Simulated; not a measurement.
ZrSe2:
```xyz
3
Lattice="3.6937 0.0000 0.0000 -1.8469 3.1988 0.0000 0.0000 0.0000 5.9474" Properties=species:S:1:pos:R:3 pbc="T T T"
Zr     0.0000     0.0000     0.0000
Se     0.0000     2.1326     1.5836
Se     1.8469     1.0663     4.3638
```

Relaxed with LDA. Special points in fractions of this cell's reciprocal vectors: Γ (0.000, 0.000, 0.000); M (0.500, 0.000, 0.000); K (0.333, 0.333, 0.000); A (0.000, 0.000, 0.500); L (0.500, 0.000, 0.500); H (0.333, 0.333, 0.500).

Problem. List the band energies nearest the Fermi level at these points for LDA with spin–orbit coupling in a plane-wave PAW code.

Solution. In eV from the Fermi level; about four levels below and three above (degenerate sets whole), none deeper than 8.9 eV; points with the same levels are listed once.

```csv
k,below,above
Γ,-2.75 -2.75 -0.36 -0.36,0.12 0.12 0.21 0.21
M,-2.60 -2.60 -1.56 -1.56,0.21 0.21 2.61 2.61
K,-2.59 -2.59 -1.89 -1.89,1.74 1.74 2.55 2.55
A,-0.51 -0.51 -0.19 -0.19,0.88 0.88 0.89 0.89
L,-0.85 -0.85 -0.07 -0.07,2.60 2.60 3.03 3.03
H,-2.26 -2.26 -2.22 -2.22,1.80 1.80 1.89 1.89
```

Space group P-3m1 (CdI2 type). The LDA relaxation kept the symmetry of its start. No spin polarisation was allowed. A crystal of weakly bound layers computed without a dispersion correction: the cell and the soft elastic constants depend strongly on that. The measured gap is 1.18 eV (fundamental, indirect; temperature not stated; sources disagree; as given in Miłosz Rybak, Tomasz Woźniak, Magdalena Birowska et al., Nanomaterials (2022), arXiv:2210.12074), which this level misses.

Potentials: the later of the program's two PAW sets.
